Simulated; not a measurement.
Ladder of methods for the bulk modulus of rhombohedral A7 As

Reference value: 40.8 GPa (measured, copied from a table, unchecked, extrapolated to 0 K and zero-point effects removed; as tabulated in Lejaeghere et al. (2013), arXiv:1204.2733).

| level (code) | value (GPa) | cell (Å³/atom) |
|---|---|---|
| LDA | ___ | 20.38 |
| PBE | ___ | 22.79 |
| PBEsol | 49.4 | 20.87 |
| PBE-D3(BJ) | 48.8 | 20.90 |
| PBE-D4 | 49.2 | 20.91 |
| PBEsol-D3(BJ) | ___ | 19.75 |
| rVV10 | 30.2 | 23.86 |
| r²SCAN | 6.32 | 28.43 |
| r²SCAN+rVV10 | 24.1 | 21.96 |

**Question.** Some entries are withheld; supply them.

**Answer.** 
- LDA, value (GPa): 55.0
- PBE, value (GPa): 22.9
- PBEsol-D3(BJ), value (GPa): 63.0

Errors against the reference: LDA +35 %, PBE -44 %, PBEsol +21 %, PBE-D3(BJ) +19.6 %, PBE-D4 +21 %, PBEsol-D3(BJ) +54 %, rVV10 -26 %, r²SCAN -85 %, r²SCAN+rVV10 -41 %.

Once the reference is moved by up to 10.0 % (a margin picked here for doubts on the reference and the settings) and values within 1.7 % count as equal, the nearest can be PBE-D3(BJ) (+19.6 %), PBE-D4 (+21 %), PBEsol (+21 %) or rVV10 (-26 %). Of all levels in the table r²SCAN (-85 %) misses by most.

LDA: LDA has no dispersion term either, though it tends to give short spacings of layers, chains or molecules. PBE, r²SCAN: for a layered or molecular solid the relaxed cell lies over 5 % above the published volume, where the minimum can be shallow. PBE, PBEsol, r²SCAN: the cell comes from a level without a dispersion term, which matters for the spacing of layers, chains or molecules. r²SCAN: the crystal relaxed to a semiconductor with a gap of 0.63 eV and layers far apart (hexagonal c of 15.3 Å, against 10.9 Å under PBE), whereas real A7 arsenic is a semimetal, so the very low bulk modulus belongs to this other state. rVV10: the cell is over a tenth larger than the published one: the level's own overestimate first of all, though another phase or state, or a fault of the published cell, is possible. Each level is taken at its own relaxed cell. Cutoffs differ between the levels. The program's density-functional and Hartree–Fock values are scalar-relativistic unless marked +SOC, with PAW data made under PBE.

Differences are worked out from the printed values.
